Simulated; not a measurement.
# AlSiH (triplet): the correlation ladder at distance Al2–H3 = 1.599 Å, 6-31G

How much of the correlation energy of AlSiH (triplet) does each wave-function method recover here?

Method: 6-31G, core rule «outside noble gas», up to 10 orbitals frozen; program: unnamed code, Gaussian basis.

To be run: UHF; CCSD(T) on ROHF; CCSD(T) on UHF; BCCD(T) on ROHF; CISD; CCSDT(Q) on ROHF; CCSDT(Q) on UHF; CISDTQ; CCSDTQ on ROHF; CCSDTQ on UHF; CASSCF and MRCISD+Q, 4 electrons in 4 orbitals; CASSCF and NEVPT2, 4 electrons in 4 orbitals; CASSCF and MRCISD+Q, 8 electrons in 9 orbitals; CASSCF and NEVPT2, 8 electrons in 9 orbitals; Full CI.

22 further runs of the same task are left out: 3 for a mislabelled method, 1 for a known fault of the program, 13 that didn't finish, 5 set aside as unsound or not needed.

**1. The system**

The geometry derives from a PBE0/def2-TZVP stationary point (not a proven minimum). One bond is set to the value named and the two fragments are kept rigid.

3 atoms, charge 0, spin multiplicity 3.

Atoms are counted from 1 here; the program's logs count them from 0.

Bond lengths: Si1–Al2 2.333 Å, Al2–H3 1.599 Å. Angles: Si1–Al2–H3 180.0°.

In the tables R marks a restricted open-shell determinant and U an unrestricted one; 'valence' is the active space of 8 electrons in 9 orbitals; 'pair' is the active space of 4 electrons in 4 orbitals; energies count from the table's Hartree-Fock row.

**2. UHF**

File in.yaml:

```yaml
crystal:
  periodic: [false, false, false]
  atoms:
    - {symbol: Si, position_ang: [0.000000, 0.000000, 2.088600]}
    - {symbol: Al, position_ang: [0.000000, 0.000000, -0.244867]}
    - {symbol: H, position_ang: [0.000000, 0.000000, -1.843733]}
basis:
  gaussian: {orbitals: 6-31G}
magnetization: {spin_polarized: true, initial_magnetization: 2}
hamiltonian: {xc: hf}
output: {orbitals: {seedname: orbitals}}
```

Command:

```
$ dft run in.yaml --threads 1 --pin off --events-out ev --progress --plain --max-ram 2393MiB
```

The log of the run:

```text
Functional definition: HF
  name "HF"
  cite "Fock, Z. Phys. 61, 126 (1930) doi:10.1007/BF01340294"
  parent pbe
  exchange = exact_x
  correlation = 0
310 factors; integrals over basis functions are off by at most 1.4e-4 eV
mean field evaluation 1: about -14456.6325 eV, gradient 5.3e0 eV
mean field evaluation 2: about -14456.6355 eV, gradient 5.3e0 eV
mean field evaluation 4: about -14457.0320 eV, gradient 6.5e-1 eV
mean field evaluation 8: about -14457.0404 eV, gradient 4.0e-3 eV
mean field evaluation 16: about -14455.8265 eV, gradient 8.6e-2 eV
mean field -14457.04040715 eV, -531.2864356287 hartree, gradient 2.4e-5 eV, S^2 2.007429; 0 other end points of the search recorded, 0 dependent functions left out
reference -14457.04040715 eV, -531.2864356287 hartree; 15, 13 occupied and 13, 15 virtual orbitals, 310 factors
Total energy: -14457.04040715 eV, -531.2864356287 hartree
```

It took 0.27 s on 1 thread of Arm Neoverse V1, shared host.

From the report: ⟨S²⟩ of the determinant 2.007 (pure triplet: 2.00).

**3. CCSD(T) on ROHF**

Changes to in.yaml since step 2:

```diff
@@ -8,4 +8,4 @@
   gaussian: {orbitals: 6-31G}
-magnetization: {spin_polarized: true, initial_magnetization: 2}
-hamiltonian: {xc: hf}
-output: {orbitals: {seedname: orbitals}}
+magnetization: {spin_polarized: false, initial_magnetization: 2}
+correlation: {method: ccsd_t, electrons: outside_noble_gas}
+output: {forces: true}
```

Launched as before.

The log of the run, cut to the lines that bear on the results:

```text
Functional definition: HF
  name "HF"
  cite "Fock, Z. Phys. 61, 126 (1930) doi:10.1007/BF01340294"
  parent pbe
[...]
310 factors; integrals over basis functions are off by at most 1.4e-4 eV
[...]
mean field -14456.99600605 eV, -531.2848039183 hartree, gradient 2.3e-6 eV, S^2 2.000000; 6 other end points of the search recorded, 0 dependent functions left out
[...]
determinant -14456.99600605 eV, -531.2848039183 hartree, with singles and doubles -14459.29159246 eV, -531.3691651630 hartree
determinant -14455.29791534 eV, -531.2224002361 hartree, with singles and doubles -14457.99356552 eV, -531.3214635527 hartree
determinant -14454.66736847 eV, -531.1992280659 hartree, with singles and doubles -14456.69217528 eV, -531.2736383435 hartree
determinant -14453.74066788 eV, -531.1651724473 hartree, with singles and doubles -14456.38150988 eV, -531.2622216007 hartree
determinant -14453.61562535 eV, -531.1605772190 hartree, with singles and doubles -14455.94254306 eV, -531.2460898678 hartree
10 core orbitals not correlated: weight in the atoms' cores, before any rotation towards them, 1.000 or more for the frozen orbitals, at most 0.000 for the correlated occupied ones
reference -14456.99600605 eV, -531.2848039183 hartree; 5, 3 occupied and 13, 15 virtual orbitals, 310 factors
second order -1.66741335 eV of doubles, -0.02727988 eV of singles
cycle   1  -2.29559862 eV  change   -1.2e-5 eV  update   7.7e-4
[...]
cycle   9  -2.29541827 eV  change    3.7e-7 eV  update   6.4e-7
perturbative correction -0.07336641 eV, -0.0026961660 hartree
[...]
Total energy: -14459.36479073 eV, -531.3718551499 hartree
Atom 0 at     0.000000     0.000000     2.088600 Å, force     0.000000    -0.000000     1.260906 eV/Å
Atom 1 at     0.000000     0.000000    -0.244867 Å, force    -0.000000    -0.000000    -0.751621 eV/Å
Atom 2 at     0.000000     0.000000    -1.843733 Å, force     0.000000     0.000000    -0.509285 eV/Å
Dipole moment:    -0.000000     0.000000    -0.367083 e Å
```

It took 1.1 s on 1 thread of Arm Neoverse V1, shared host.

From the report: correlation -2.3688 eV; T1 0.034; largest double amplitude 0.08.

**4. CCSD(T) on UHF**

Changes to in.yaml since step 3:

```diff
@@ -8,3 +8,3 @@
   gaussian: {orbitals: 6-31G}
-magnetization: {spin_polarized: false, initial_magnetization: 2}
+magnetization: {spin_polarized: true, initial_magnetization: 2}
 correlation: {method: ccsd_t, electrons: outside_noble_gas}
```

Launched as before.

The log of the run, cut to the lines that bear on the results:

```text
Functional definition: HF
  name "HF"
  cite "Fock, Z. Phys. 61, 126 (1930) doi:10.1007/BF01340294"
  parent pbe
[...]
310 factors; integrals over basis functions are off by at most 1.4e-4 eV
[...]
mean field -14457.04040715 eV, -531.2864356287 hartree, gradient 2.7e-6 eV, S^2 2.007428; 8 other end points of the search recorded, 0 dependent functions left out
determinant -14457.04040715 eV, -531.2864356287 hartree, with singles and doubles -14459.29236998 eV, -531.3691937362 hartree
determinant -14455.82820285 eV, -531.2418879424 hartree, with singles and doubles -14457.97854569 eV, -531.3209115843 hartree
determinant -14454.74399558 eV, -531.2020440600 hartree, with singles and doubles -14456.69121052 eV, -531.2736028894 hartree
determinant -14453.93203652 eV, -531.1722051150 hartree, with singles and doubles -14455.85629955 eV, -531.2429204773 hartree
[...]
10 core orbitals not correlated: weight in the atoms' cores, before any rotation towards them, 1.000 or more for the frozen orbitals, at most 0.000 for the correlated occupied ones
reference -14457.04040715 eV, -531.2864356287 hartree; 5, 3 occupied and 13, 15 virtual orbitals, 310 factors
second order -1.65354993 eV of doubles, -0.00000000 eV of singles
cycle   1  -2.25192676 eV  change    3.6e-5 eV  update   7.9e-4
[...]
cycle   9  -2.25171759 eV  change    6.8e-7 eV  update   7.6e-7
perturbative correction -0.07286525 eV, -0.0026777486 hartree
[...]
Total energy: -14459.36498999 eV, -531.3718624725 hartree
Atom 0 at     0.000000     0.000000     2.088600 Å, force    -0.000000    -0.000000     1.260850 eV/Å
Atom 1 at     0.000000     0.000000    -0.244867 Å, force     0.000000     0.000000    -0.751295 eV/Å
Atom 2 at     0.000000     0.000000    -1.843733 Å, force    -0.000000    -0.000000    -0.509556 eV/Å
Dipole moment:     0.000000     0.000000    -0.367192 e Å
```

Run time: 1.6 s. Hardware: 1 thread of Arm Neoverse V1, shared host.

From the report: ⟨S²⟩ of the determinant 2.007 (pure triplet: 2.00); correlation -2.3246 eV; T1 0.033; largest double amplitude 0.08.

**5. BCCD(T) on ROHF**

Changes to in.yaml since step 4:

```diff
@@ -8,4 +8,3 @@
   gaussian: {orbitals: 6-31G}
-magnetization: {spin_polarized: true, initial_magnetization: 2}
-correlation: {method: ccsd_t, electrons: outside_noble_gas}
-output: {forces: true}
+magnetization: {spin_polarized: false, initial_magnetization: 2}
+correlation: {method: bccd_t, electrons: outside_noble_gas}
```

Same command.

The log of the run, cut to the lines that bear on the results:

```text
Functional definition: HF
  name "HF"
  cite "Fock, Z. Phys. 61, 126 (1930) doi:10.1007/BF01340294"
  parent pbe
[...]
310 factors; integrals over basis functions are off by at most 1.4e-4 eV
[...]
mean field -14456.99600605 eV, -531.2848039183 hartree, gradient 2.3e-6 eV, S^2 2.000000; 6 other end points of the search recorded, 0 dependent functions left out
[...]
determinant -14456.99600605 eV, -531.2848039183 hartree, with singles and doubles -14459.29159246 eV, -531.3691651630 hartree
determinant -14455.29791534 eV, -531.2224002361 hartree, with singles and doubles -14457.99356552 eV, -531.3214635527 hartree
determinant -14454.66736847 eV, -531.1992280659 hartree, with singles and doubles -14456.69217528 eV, -531.2736383435 hartree
determinant -14453.74066788 eV, -531.1651724473 hartree, with singles and doubles -14456.38150988 eV, -531.2622216007 hartree
determinant -14453.61562535 eV, -531.1605772190 hartree, with singles and doubles -14455.94254306 eV, -531.2460898678 hartree
10 core orbitals not correlated: weight in the atoms' cores, before any rotation towards them, 1.000 or more for the frozen orbitals, at most 0.000 for the correlated occupied ones
reference -14456.99600605 eV, -531.2848039183 hartree; 5, 3 occupied and 13, 15 virtual orbitals, 310 factors
second order -1.66741335 eV of doubles, -0.02727988 eV of singles
cycle   1  -2.28982319 eV  change    5.8e-3 eV  update   2.0e-2
[...]
cycle   9  -2.28313379 eV  change   -3.2e-6 eV  update   1.0e-5
perturbative correction -0.08108194 eV, -0.0029797064 hartree
Total energy: -14459.36022178 eV, -531.3716872439 hartree
```

Wall time 0.99 s (1 thread of Arm Neoverse V1, shared host).

From the report: correlation -2.3642 eV; largest double amplitude 0.08.

**6. CISD**

Changes to in.yaml since step 5:

```diff
@@ -9,2 +9,2 @@
 magnetization: {spin_polarized: false, initial_magnetization: 2}
-correlation: {method: bccd_t, electrons: outside_noble_gas}
+correlation: {active_space: {ras: {orbitals: [3, 2, 13], electrons: 8, max_holes: 2, max_particles: 2}, fixed_orbitals: true}}
```

Launched as before.

The log of the run:

```text
Functional definition: HF
  name "HF"
  cite "Fock, Z. Phys. 61, 126 (1930) doi:10.1007/BF01340294"
  parent pbe
  exchange = exact_x
  correlation = 0
310 factors; integrals over basis functions are off by at most 1.4e-4 eV
mean field evaluation 1: about -14456.6604 eV, gradient 6.5e0 eV
mean field evaluation 2: about -14456.6631 eV, gradient 6.5e0 eV
mean field evaluation 4: about -14456.9926 eV, gradient 7.1e-1 eV
mean field evaluation 8: about -14456.9960 eV, gradient 6.9e-4 eV
mean field evaluation 16: about -14456.7618 eV, gradient 1.8e0 eV
mean field -14456.99600605 eV, -531.2848039183 hartree, gradient 2.3e-6 eV, S^2 2.000000; 2 other end points of the search recorded, 0 dependent functions left out
reference -14456.99600605 eV, -531.2848039183 hartree; 15, 13 occupied and 13, 15 virtual orbitals, 310 factors
state -14459.18722803 eV, -531.3653298410 hartree
Total energy: -14459.18722803 eV, -531.3653298410 hartree
```

Run time: 0.79 s. Hardware: 1 thread of Arm Neoverse V1, shared host.

From the report: 3,908 determinants.

**7. CCSDT(Q) on ROHF**

Changes to in.yaml since step 6:

```diff
@@ -9,2 +9,2 @@
 magnetization: {spin_polarized: false, initial_magnetization: 2}
-correlation: {active_space: {ras: {orbitals: [3, 2, 13], electrons: 8, max_holes: 2, max_particles: 2}, fixed_orbitals: true}}
+correlation: {method: ccsdt_q, electrons: outside_noble_gas}
```

Launched as before.

The log of the run, cut to the lines that bear on the results:

```text
Functional definition: HF
  name "HF"
  cite "Fock, Z. Phys. 61, 126 (1930) doi:10.1007/BF01340294"
  parent pbe
[...]
541 factors; integrals over basis functions are off by at most 5.7e-8 eV
[...]
mean field -14456.99608097 eV, -531.2848066716 hartree, gradient 3.1e-6 eV, S^2 2.000000; 6 other end points of the search recorded, 0 dependent functions left out
[...]
determinant -14456.99608097 eV, -531.2848066716 hartree, with singles and doubles -14459.29166579 eV, -531.3691678578 hartree
determinant -14455.29799512 eV, -531.2224031678 hartree, with singles and doubles -14457.99363400 eV, -531.3214660696 hartree
determinant -14454.66744158 eV, -531.1992307526 hartree, with singles and doubles -14456.69229344 eV, -531.2736426861 hartree
determinant -14453.74071059 eV, -531.1651740167 hartree, with singles and doubles -14456.38157260 eV, -531.2622239056 hartree
determinant -14453.61567679 eV, -531.1605791095 hartree, with singles and doubles -14455.94259350 eV, -531.2460917213 hartree
10 core orbitals not correlated: weight in the atoms' cores, before any rotation towards them, 1.000 or more for the frozen orbitals, at most 0.000 for the correlated occupied ones
reference -14456.99608097 eV, -531.2848066716 hartree; 5, 3 occupied and 13, 15 virtual orbitals, 541 factors
second order -1.66743387 eV of doubles, -0.02727924 eV of singles
cycle   1  -2.06663459 eV  change   -3.7e-1 eV  update   8.5e-2
[...]
cycle  16  -2.39836851 eV  change    8.4e-7 eV  update   7.9e-7
perturbative correction -0.00534353 eV, -0.0001963711 hartree
Total energy: -14459.39979301 eV, -531.3731414599 hartree
```

Run time: 3.2 s. Hardware: 1 thread of Arm Neoverse V1, shared host.

From the report: correlation -2.4037 eV; T1 0.032; largest double amplitude 0.09.

**8. CCSDT(Q) on UHF**

Changes to in.yaml since step 7:

```diff
@@ -8,3 +8,3 @@
   gaussian: {orbitals: 6-31G}
-magnetization: {spin_polarized: false, initial_magnetization: 2}
+magnetization: {spin_polarized: true, initial_magnetization: 2}
 correlation: {method: ccsdt_q, electrons: outside_noble_gas}
```

The command is unchanged.

The log of the run, cut to the lines that bear on the results:

```text
Functional definition: HF
  name "HF"
  cite "Fock, Z. Phys. 61, 126 (1930) doi:10.1007/BF01340294"
  parent pbe
[...]
541 factors; integrals over basis functions are off by at most 5.7e-8 eV
[...]
mean field -14457.04048143 eV, -531.2864383585 hartree, gradient 2.8e-6 eV, S^2 2.007429; 8 other end points of the search recorded, 0 dependent functions left out
determinant -14457.04048143 eV, -531.2864383585 hartree, with singles and doubles -14459.29244281 eV, -531.3691964130 hartree
determinant -14455.82827516 eV, -531.2418905997 hartree, with singles and doubles -14457.97861686 eV, -531.3209141998 hartree
determinant -14454.74406936 eV, -531.2020467714 hartree, with singles and doubles -14456.69129459 eV, -531.2736059789 hartree
determinant -14453.93212778 eV, -531.1722084688 hartree, with singles and doubles -14455.85640793 eV, -531.2429244600 hartree
determinant -14453.78881239 eV, -531.1669417253 hartree, with singles and doubles -14456.38347449 eV, -531.2622937988 hartree
determinant -14453.72431396 eV, -531.1645714517 hartree, with singles and doubles -14455.89750845 eV, -531.2444348764 hartree
determinant -14453.70858663 eV, -531.1639934832 hartree, with singles and doubles -14455.94702431 eV, -531.2462545506 hartree
10 core orbitals not correlated: weight in the atoms' cores, before any rotation towards them, 1.000 or more for the frozen orbitals, at most 0.000 for the correlated occupied ones
reference -14457.04048143 eV, -531.2864383585 hartree; 5, 3 occupied and 13, 15 virtual orbitals, 541 factors
second order -1.65357074 eV of doubles, -0.00000000 eV of singles
cycle   1  -2.02088234 eV  change   -3.7e-1 eV  update   8.5e-2
[...]
cycle  16  -2.35401783 eV  change    6.6e-7 eV  update   7.9e-7
perturbative correction -0.00607124 eV, -0.0002231138 hartree
Total energy: -14459.40057049 eV, -531.3731700318 hartree
```

Wall time 3.3 s (1 thread of Arm Neoverse V1, shared host).

From the report: ⟨S²⟩ of the determinant 2.007 (pure triplet: 2.00); correlation -2.3601 eV; T1 0.030; largest double amplitude 0.09.

**9. CISDTQ**

Changes to in.yaml since step 8:

```diff
@@ -8,3 +8,3 @@
   gaussian: {orbitals: 6-31G}
-magnetization: {spin_polarized: true, initial_magnetization: 2}
-correlation: {method: ccsdt_q, electrons: outside_noble_gas}
+magnetization: {spin_polarized: false, initial_magnetization: 2}
+correlation: {active_space: {ras: {orbitals: [3, 2, 13], electrons: 8, max_holes: 4, max_particles: 4}, fixed_orbitals: true}}
```

Same command.

The log of the run:

```text
Functional definition: HF
  name "HF"
  cite "Fock, Z. Phys. 61, 126 (1930) doi:10.1007/BF01340294"
  parent pbe
  exchange = exact_x
  correlation = 0
310 factors; integrals over basis functions are off by at most 1.4e-4 eV
mean field evaluation 1: about -14456.6604 eV, gradient 6.5e0 eV
mean field evaluation 2: about -14456.6631 eV, gradient 6.5e0 eV
mean field evaluation 4: about -14456.9926 eV, gradient 7.1e-1 eV
mean field evaluation 8: about -14456.9960 eV, gradient 6.9e-4 eV
mean field evaluation 16: about -14456.7618 eV, gradient 1.8e0 eV
mean field -14456.99600605 eV, -531.2848039183 hartree, gradient 2.3e-6 eV, S^2 2.000000; 2 other end points of the search recorded, 0 dependent functions left out
reference -14456.99600605 eV, -531.2848039183 hartree; 15, 13 occupied and 13, 15 virtual orbitals, 310 factors
state -14459.39521231 eV, -531.3729731221 hartree
Total energy: -14459.39521231 eV, -531.3729731221 hartree
```

Run time: 6.5 s. Hardware: 1 thread of Arm Neoverse V1, shared host.

From the report: 276,300 determinants.

**10. CCSDTQ on ROHF**

Changes to in.yaml since step 9:

```diff
@@ -9,2 +9,2 @@
 magnetization: {spin_polarized: false, initial_magnetization: 2}
-correlation: {active_space: {ras: {orbitals: [3, 2, 13], electrons: 8, max_holes: 4, max_particles: 4}, fixed_orbitals: true}}
+correlation: {method: ccsdtq, electrons: outside_noble_gas}
```

Launched as before.

The log of the run, cut to the lines that bear on the results:

```text
Functional definition: HF
  name "HF"
  cite "Fock, Z. Phys. 61, 126 (1930) doi:10.1007/BF01340294"
  parent pbe
[...]
541 factors; integrals over basis functions are off by at most 5.7e-8 eV
[...]
mean field -14456.99608097 eV, -531.2848066716 hartree, gradient 3.1e-6 eV, S^2 2.000000; 6 other end points of the search recorded, 0 dependent functions left out
[...]
determinant -14456.99608097 eV, -531.2848066716 hartree, with singles and doubles -14459.29166579 eV, -531.3691678578 hartree
determinant -14455.29799512 eV, -531.2224031678 hartree, with singles and doubles -14457.99363400 eV, -531.3214660696 hartree
determinant -14454.66744158 eV, -531.1992307526 hartree, with singles and doubles -14456.69229344 eV, -531.2736426861 hartree
determinant -14453.74071059 eV, -531.1651740167 hartree, with singles and doubles -14456.38157260 eV, -531.2622239056 hartree
determinant -14453.61567679 eV, -531.1605791095 hartree, with singles and doubles -14455.94259350 eV, -531.2460917213 hartree
10 core orbitals not correlated: weight in the atoms' cores, before any rotation towards them, 1.000 or more for the frozen orbitals, at most 0.000 for the correlated occupied ones
reference -14456.99608097 eV, -531.2848066716 hartree; 5, 3 occupied and 13, 15 virtual orbitals, 541 factors
second order -1.66743387 eV of doubles, -0.02727924 eV of singles
cycle   1  -2.06663459 eV  change   -3.7e-1 eV  update   8.5e-2
[...]
cycle  18  -2.40472883 eV  change    7.0e-7 eV  update   7.6e-7
Total energy: -14459.40080980 eV, -531.3731788261 hartree
```

Wall time 22 s (1 thread of Arm Neoverse V1, shared host).

From the report: correlation -2.4047 eV; T1 0.032; largest double amplitude 0.09.

**11. CCSDTQ on UHF**

Changes to in.yaml since step 10:

```diff
@@ -8,3 +8,3 @@
   gaussian: {orbitals: 6-31G}
-magnetization: {spin_polarized: false, initial_magnetization: 2}
+magnetization: {spin_polarized: true, initial_magnetization: 2}
 correlation: {method: ccsdtq, electrons: outside_noble_gas}
```

The command is unchanged.

The log of the run, cut to the lines that bear on the results:

```text
Functional definition: HF
  name "HF"
  cite "Fock, Z. Phys. 61, 126 (1930) doi:10.1007/BF01340294"
  parent pbe
[...]
541 factors; integrals over basis functions are off by at most 5.7e-8 eV
[...]
mean field -14457.04048143 eV, -531.2864383585 hartree, gradient 2.8e-6 eV, S^2 2.007429; 8 other end points of the search recorded, 0 dependent functions left out
determinant -14457.04048143 eV, -531.2864383585 hartree, with singles and doubles -14459.29244281 eV, -531.3691964130 hartree
determinant -14455.82827516 eV, -531.2418905997 hartree, with singles and doubles -14457.97861686 eV, -531.3209141998 hartree
determinant -14454.74406936 eV, -531.2020467714 hartree, with singles and doubles -14456.69129459 eV, -531.2736059789 hartree
determinant -14453.93212778 eV, -531.1722084688 hartree, with singles and doubles -14455.85640793 eV, -531.2429244600 hartree
determinant -14453.78881239 eV, -531.1669417253 hartree, with singles and doubles -14456.38347449 eV, -531.2622937988 hartree
determinant -14453.72431396 eV, -531.1645714517 hartree, with singles and doubles -14455.89750845 eV, -531.2444348764 hartree
determinant -14453.70858663 eV, -531.1639934832 hartree, with singles and doubles -14455.94702431 eV, -531.2462545506 hartree
10 core orbitals not correlated: weight in the atoms' cores, before any rotation towards them, 1.000 or more for the frozen orbitals, at most 0.000 for the correlated occupied ones
reference -14457.04048143 eV, -531.2864383585 hartree; 5, 3 occupied and 13, 15 virtual orbitals, 541 factors
second order -1.65357074 eV of doubles, -0.00000000 eV of singles
cycle   1  -2.02088234 eV  change   -3.7e-1 eV  update   8.5e-2
[...]
cycle  18  -2.36038751 eV  change    6.8e-7 eV  update   7.9e-7
Total energy: -14459.40086894 eV, -531.3731809995 hartree
```

It took 23 s on 1 thread of Arm Neoverse V1, shared host.

From the report: ⟨S²⟩ of the determinant 2.007 (pure triplet: 2.00); correlation -2.3604 eV; T1 0.030; largest double amplitude 0.09.

(Continued in part 2 of 2.)
